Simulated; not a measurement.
# PH3+ (doublet): the correlation ladder at distance P1–H2 = 4.790 Å, cc-pVDZ, part 2 of 2

Gaussian basis; cc-pVDZ, core rule «outside noble gas», up to 5 orbitals frozen. Earlier steps stand in the parts before.

## Step 11: CASSCF and MRCISD+Q, 3 electrons in 3 orbitals

in.yaml

```yaml
crystal:
  periodic: [false, false, false]
  atoms:
    - {symbol: P, position_ang: [-0.096666, -0.001084, -0.059637]}
    - {symbol: H, position_ang: [4.520518, 0.048535, 1.214431]}
    - {symbol: H, position_ang: [-0.787154, 1.165745, 0.307482]}
    - {symbol: H, position_ang: [-0.762830, -1.180957, 0.310727]}
basis:
  gaussian: {orbitals: cc-pVDZ}
total_charge: 1
magnetization: {spin_polarized: false, initial_magnetization: 1}
correlation: {method: fic_mrcisd_q, electrons: outside_noble_gas, active_space: {window: {electrons: 3, orbitals: 3}}}
```

Run with:

```
$ dft run in.yaml --threads 1 --pin off --events-out ev --progress --plain --max-ram 2816MiB --backend cpu
```

Log, cut to the lines that bear on the results:

```text
Functional definition: HF
  name "HF"
  cite "Fock, Z. Phys. 61, 126 (1930) doi:10.1007/BF01340294"
  parent pbe
[...]
325 factors; integrals over basis functions are off by at most 7.6e-4 eV
[...]
mean field -9306.79655549 eV, -342.0184650411 hartree, gradient 1.9e-6 eV, S^2 0.750000; 2 other end points of the search recorded, 0 dependent functions left out
reference -9306.79655549 eV, -342.0184650411 hartree; 9, 8 occupied and 24, 25 virtual orbitals, 325 factors
state -9307.41761643 eV, -342.0412886096 hartree
contracted CI cycle   1: correlation 0.00000000 eV, 0.0000000000 hartree, residual 1.24e1 eV
contracted CI cycle   2: correlation -2.61612201 eV, -0.0961407108 hartree, residual 2.26e0 eV
contracted CI cycle   3: correlation -2.72468260 eV, -0.1001302388 hartree, residual 7.43e-1 eV
contracted CI cycle   4: correlation -2.73671193 eV, -0.1005723083 hartree, residual 2.56e-1 eV
contracted CI cycle   5: correlation -2.73813297 eV, -0.1006245306 hartree, residual 9.48e-2 eV
contracted CI cycle   6: correlation -2.73834577 eV, -0.1006323509 hartree, residual 4.07e-2 eV
contracted CI cycle   7: correlation -2.73838947 eV, -0.1006339568 hartree, residual 1.80e-2 eV
contracted CI cycle   8: correlation -2.73839743 eV, -0.1006342495 hartree, residual 6.88e-3 eV
contracted CI cycle   9: correlation -2.73839851 eV, -0.1006342892 hartree, residual 2.54e-3 eV
contracted CI cycle  10: correlation -2.73839865 eV, -0.1006342942 hartree, residual 8.50e-4 eV
state -9307.41761643 eV, -342.0412886096 hartree; corrected -9310.31648821 eV, -342.1478201825 hartree
Total energy: -9310.31648821 eV, -342.1478201825 hartree
```

Wall time 0.36 s (1 thread of AMD EPYC 7R13, shared host).

From the report: 9 determinants; active occupations 1.91, 1.00, 0.09.

## Step 12: CASSCF and NEVPT2, 3 electrons in 3 orbitals

Edit in.yaml of step 11 so:

```diff
@@ -11,2 +11,2 @@
 magnetization: {spin_polarized: false, initial_magnetization: 1}
-correlation: {method: fic_mrcisd_q, electrons: outside_noble_gas, active_space: {window: {electrons: 3, orbitals: 3}}}
+correlation: {method: sc_nevpt2, electrons: outside_noble_gas, active_space: {window: {electrons: 3, orbitals: 3}}}
```

Launched as before.

Log:

```text
Functional definition: HF
  name "HF"
  cite "Fock, Z. Phys. 61, 126 (1930) doi:10.1007/BF01340294"
  parent pbe
  exchange = exact_x
  correlation = 0
325 factors; integrals over basis functions are off by at most 7.6e-4 eV
mean field evaluation 1: about -9301.8132 eV, gradient 1.3e1 eV
mean field evaluation 2: about -9301.8377 eV, gradient 1.3e1 eV
mean field evaluation 4: about -9306.5184 eV, gradient 7.7e0 eV
mean field evaluation 8: about -9302.8718 eV, gradient 1.1e1 eV
mean field evaluation 16: about -9306.7966 eV, gradient 5.7e-4 eV
mean field -9306.79655549 eV, -342.0184650411 hartree, gradient 1.9e-6 eV, S^2 0.750000; 2 other end points of the search recorded, 0 dependent functions left out
reference -9306.79655549 eV, -342.0184650411 hartree; 9, 8 occupied and 24, 25 virtual orbitals, 325 factors
state -9307.41761643 eV, -342.0412886096 hartree
state -9307.41761643 eV, -342.0412886096 hartree; corrected -9309.52276396 eV, -342.1186513545 hartree
Total energy: -9309.52276396 eV, -342.1186513545 hartree
```

It took 0.27 s on 1 thread of AMD EPYC 7R13, shared host.

From the report: 9 determinants; active occupations 1.91, 1.00, 0.09.

## Step 13: CASSCF and MRCISD+Q, 7 electrons in 7 orbitals

Edit in.yaml of step 12 so:

```diff
@@ -11,2 +11,2 @@
 magnetization: {spin_polarized: false, initial_magnetization: 1}
-correlation: {method: sc_nevpt2, electrons: outside_noble_gas, active_space: {window: {electrons: 3, orbitals: 3}}}
+correlation: {method: fic_mrcisd_q, electrons: outside_noble_gas, active_space: {window: {electrons: 7, orbitals: 7}, shells: [{species: H, l: s, shell: 1}, {species: P, l: s, shell: 3}, {species: P, l: p, shell: 3}]}}
```

Same command.

Log, cut to the lines that bear on the results:

```text
Functional definition: HF
  name "HF"
  cite "Fock, Z. Phys. 61, 126 (1930) doi:10.1007/BF01340294"
  parent pbe
[...]
562 factors; integrals over basis functions are off by at most 2.0e-7 eV
[...]
mean field -9306.79656381 eV, -342.0184653468 hartree, gradient 1.9e-6 eV, S^2 0.750000; 2 other end points of the search recorded, 0 dependent functions left out
reference -9306.79656381 eV, -342.0184653468 hartree; 9, 8 occupied and 24, 25 virtual orbitals, 562 factors
state -9308.32160914 eV, -342.0745097289 hartree
contracted CI cycle   1: correlation 0.00000000 eV, 0.0000000000 hartree, residual 1.06e1 eV
contracted CI cycle   2: correlation -1.80640060 eV, -0.0663839976 hartree, residual 2.38e0 eV
contracted CI cycle   3: correlation -1.89491563 eV, -0.0696368650 hartree, residual 5.03e-1 eV
contracted CI cycle   4: correlation -1.89890493 eV, -0.0697834689 hartree, residual 1.20e-1 eV
contracted CI cycle   5: correlation -1.89913956 eV, -0.0697920915 hartree, residual 2.99e-2 eV
contracted CI cycle   6: correlation -1.89915524 eV, -0.0697926679 hartree, residual 8.47e-3 eV
contracted CI cycle   7: correlation -1.89915647 eV, -0.0697927131 hartree, residual 2.42e-3 eV
contracted CI cycle   8: correlation -1.89915657 eV, -0.0697927165 hartree, residual 6.42e-4 eV
state -9308.32160914 eV, -342.0745097289 hartree; corrected -9310.29007457 eV, -342.1468494991 hartree
Total energy: -9310.29007457 eV, -342.1468494991 hartree
Checks for a lower state left out: starts, orbital_swaps
```

It took 1.5 s on 1 thread of AMD EPYC 7R13, shared host.

From the report: 625 determinants; active occupations 1.98, 1.97, 1.91, 1.00, 0.08, 0.03, 0.02.

## Step 14: CASSCF and NEVPT2, 7 electrons in 7 orbitals

in.yaml

```yaml
crystal:
  periodic: [false, false, false]
  atoms:
    - {symbol: P, position_ang: [-0.096666, -0.001084, -0.059637]}
    - {symbol: H, position_ang: [4.520518, 0.048535, 1.214431]}
    - {symbol: H, position_ang: [-0.787154, 1.165745, 0.307482]}
    - {symbol: H, position_ang: [-0.762830, -1.180957, 0.310727]}
basis:
  gaussian: {orbitals: cc-pVDZ}
total_charge: 1
magnetization: {spin_polarized: false, initial_magnetization: 1}
correlation: {method: sc_nevpt2, electrons: outside_noble_gas, active_space: {window: {electrons: 7, orbitals: 7}, shells: [{species: H, l: s, shell: 1}, {species: P, l: s, shell: 3}, {species: P, l: p, shell: 3}]}}
```

Launched as before.

Log:

```text
Functional definition: HF
  name "HF"
  cite "Fock, Z. Phys. 61, 126 (1930) doi:10.1007/BF01340294"
  parent pbe
  exchange = exact_x
  correlation = 0
562 factors; integrals over basis functions are off by at most 2.0e-7 eV
mean field evaluation 1: about -9301.8131 eV, gradient 1.3e1 eV
mean field evaluation 2: about -9301.8378 eV, gradient 1.3e1 eV
mean field evaluation 4: about -9306.5184 eV, gradient 7.7e0 eV
mean field evaluation 8: about -9302.8651 eV, gradient 1.1e1 eV
mean field evaluation 16: about -9306.7966 eV, gradient 5.7e-4 eV
mean field -9306.79656381 eV, -342.0184653468 hartree, gradient 1.9e-6 eV, S^2 0.750000; 2 other end points of the search recorded, 0 dependent functions left out
reference -9306.79656381 eV, -342.0184653468 hartree; 9, 8 occupied and 24, 25 virtual orbitals, 562 factors
state -9308.32160914 eV, -342.0745097289 hartree
state -9308.32160914 eV, -342.0745097289 hartree; corrected -9309.71719125 eV, -342.1257964253 hartree
Total energy: -9309.71719125 eV, -342.1257964253 hartree
Checks for a lower state left out: starts, orbital_swaps
```

Run time: 1.1 s. Hardware: 1 thread of AMD EPYC 7R13, shared host.

From the report: 625 determinants; active occupations 1.98, 1.97, 1.91, 1.00, 0.08, 0.03, 0.02.

## Step 15: Full CI

Edit in.yaml of step 14 so:

```diff
@@ -11,2 +11,2 @@
 magnetization: {spin_polarized: false, initial_magnetization: 1}
-correlation: {method: sc_nevpt2, electrons: outside_noble_gas, active_space: {window: {electrons: 7, orbitals: 7}, shells: [{species: H, l: s, shell: 1}, {species: P, l: s, shell: 3}, {species: P, l: p, shell: 3}]}}
+correlation: {method: fci, electrons: outside_noble_gas}
```

Run with:

```
$ dft run in.yaml --threads 2 --pin off --events-out ev --progress --plain --max-ram 16896MiB --backend cuda --devices 0, --max-vram 18GiB
```

Log, cut to the lines that bear on the results:

```text
Functional definition: HF
  name "HF"
  cite "Fock, Z. Phys. 61, 126 (1930) doi:10.1007/BF01340294"
  parent pbe
[...]
562 factors; integrals over basis functions are off by at most 2.0e-7 eV
[...]
mean field -9306.79656381 eV, -342.0184653468 hartree, gradient 1.9e-6 eV, S^2 0.750000; 2 other end points of the search recorded, 0 dependent functions left out
[...]
unrestricted determinant -9307.02318368 eV, -342.0267934732 hartree, S^2 1.7561
5 core orbitals not correlated: weight in the atoms' cores, before any rotation towards them, 1.000 or more for the frozen orbitals, at most 0.000 for the correlated occupied ones
reference -9306.79656381 eV, -342.0184653468 hartree; 4, 3 occupied and 24, 25 virtual orbitals, 562 factors
state -9310.29806243 eV, -342.1471430477 hartree
Total energy: -9310.29806243 eV, -342.1471430477 hartree
```

It took 9 s on 1 × H100 (card shared with other runs) with 2 threads of AMD EPYC 7R13, shared host; peak host memory 0.8 GiB.

From the report: 33,540,030 determinants, symmetry A'.

## Step 16: How many determinants matter

Natural occupations of the FCI state about the gap (report; correlated orbitals 1 to 10): 1.963, 1.950, 1.889, 1.000, 0.079, 0.033, 0.028, 0.012, 0.009, 0.008. The count of effectively unpaired electrons, Σ n²(2 − n)², is 1.09; a single determinant of this spin has 1.

## Step 17: Misses and costs

The yardstick is full CI for this spin, exact in this basis with these frozen cores. Rows without a time are mean-field rows or come out of runs for another level: lower rungs of the coupled-cluster runs, CASSCF and MRCISD of the multireference runs, or the Hartree-Fock search.

Differences are taken before rounding.

```csv
method,energy from the lowest ROHF (kJ/mol),from FCI (kJ/mol),time
ROHF,0.0,+337.8,
UHF,-32.1,+305.7,
RMP2,-251.5,+86.3,
UMP2,-250.0,+87.9,
CISD,-315.6,+22.3,0.39 s
RCCSD,-329.2,+8.7,
UCCSD,-327.4,+10.5,
RCCSD(T),-335.7,+2.1,1.2 s
UCCSD(T),-333.8,+4.1,2 s
BCCD(T),-335.7,+2.1,1.4 s
RCCSDT,-337.4,+0.4,
UCCSDT,-337.2,+0.6,
RCCSDT(Q),-337.8,+0.1,4.6 s
UCCSDT(Q),-337.6,+0.2,6 s
RCCSDTQ,-337.8,0.0,18 s (GPU)
UCCSDTQ,-337.7,+0.1,27 s (GPU)
CASSCF pair,-59.9,+277.9,
NEVPT2 pair,-263.0,+74.8,0.27 s
MRCISD pair,-324.1,+13.7,
MRCISD+Q pair,-339.6,-1.8,0.36 s
CASSCF valence,-147.1,+190.7,
NEVPT2 valence,-281.8,+56.0,1.1 s
MRCISD valence,-330.4,+7.5,
MRCISD+Q valence,-337.1,+0.8,1.5 s
FCI,-337.8,0,9 s (GPU)
```

Some runs used a GPU and others CPU threads alone; cost is compared among the CPU runs only.

Among the levels timed on like hardware, those that no quicker one beats, quickest first: NEVPT2 pair (0.27 s, +74.8 kJ/mol); MRCISD+Q pair (0.36 s, -1.8 kJ/mol); MRCISD+Q valence (1.5 s, +0.8 kJ/mol); RCCSDT(Q) (4.6 s, +0.1 kJ/mol).

## Step 18: What came out

The summary covers parts 1 to 2.

```
                         quantity                                                                                                                 value
          FCI from the ROHF energy                                                                                                            -3.5015 eV
                    RMP2 from FCI                                                                                                          +86.3 kJ/mol
                    UMP2 from FCI                                                                                                          +87.9 kJ/mol
                   RCCSD from FCI                                                                                                           +8.7 kJ/mol
                RCCSD(T) from FCI                                                                                                           +2.1 kJ/mol
                UCCSD(T) from FCI                                                                                                           +4.1 kJ/mol
               RCCSDT(Q) from FCI                                                                                                           +0.1 kJ/mol
               UCCSDT(Q) from FCI                                                                                                           +0.2 kJ/mol
             NEVPT2 pair from FCI                                                                                                          +74.8 kJ/mol
           MRCISD+Q pair from FCI                                                                                                           -1.8 kJ/mol
          NEVPT2 valence from FCI                                                                                                          +56.0 kJ/mol
levels within 1 kcal/mol (43 meV)  RCCSD(T), UCCSD(T), BCCD(T), RCCSDT, UCCSDT, RCCSDT(Q), UCCSDT(Q), RCCSDTQ, UCCSDTQ, MRCISD+Q pair, MRCISD+Q valence
                    T1 diagnostic                                                                                                                 0.011
   effectively unpaired electrons                                                                                                                  1.09
```

RCCSD(T) misses by +2.1 kJ/mol, 0.6 % of the correlation energy. CCSD(T) misses by +2.1 kJ/mol on the restricted determinant and by +4.1 kJ/mol on the unrestricted one; the two need not hold the same state or core. MRCISD+Q pair falls below full CI: the +Q correction isn't variational, and the cores differ from full CI's. One determinant dominates. Of the multireference levels listed MRCISD+Q valence comes nearest in total energy (+0.8 kJ/mol), which doesn't show that its space is the better one. These misses are within one basis, not against nature; the frozen cores of restricted and unrestricted runs differ, which can shift their rows.

Levels on UHF freeze UHF's core orbitals, full CI those of ROHF, so the U rows can settle a little off it for that reason alone.

With open shells the CI space here admits some higher excitations, so it is larger than plain CISD.

RCCSDT(Q) reaches 0.1 kJ/mol from the reference in 4.6 s; the quickest level in the cost chart, NEVPT2 pair, takes 0.27 s and misses by 74.8 kJ/mol.
